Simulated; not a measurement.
In (body-centred tetragonal): measured values beside static-lattice DFT from the program (plane waves, PAW), each functional on its own relaxed cell.

Basis and source of the measured values:
- V, B₀: static lattice; 0 K; as given in K. Lejaeghere, V. Van Speybroeck, G. Van Oost et al., Critical reviews in solid state and materials sciences (2013), arXiv:1204.2733

```tsv
quantity	measured	LDA	PBE	r²SCAN
V (Å³/atom)	25.70	24.55	27.46	26.20
B₀ (GPa)	44.7	49.8	35.3	41.9
```

Errors where the measurement is reduced to the static lattice: V: LDA -4.5 %, PBE 6.8 %, r²SCAN 1.9 %; B₀: LDA 11.3 %, PBE -20.9 %, r²SCAN -6.2 %.

All cells were relaxed under the symmetry of their starts (and spin orders); stability against distortions was not tested throughout. Under PBE the tetragonal cell is not the lowest state: cells stretched by 3 % or more in volume relaxed to nearly face-centred cubic, and the one at 3 % lies slightly lower in energy. PBE's B₀ is therefore less certain. Spin–orbit coupling is left out wherever it is not named.

Potentials: the later of the program's two PAW sets.

The program is a plane-wave DFT code.
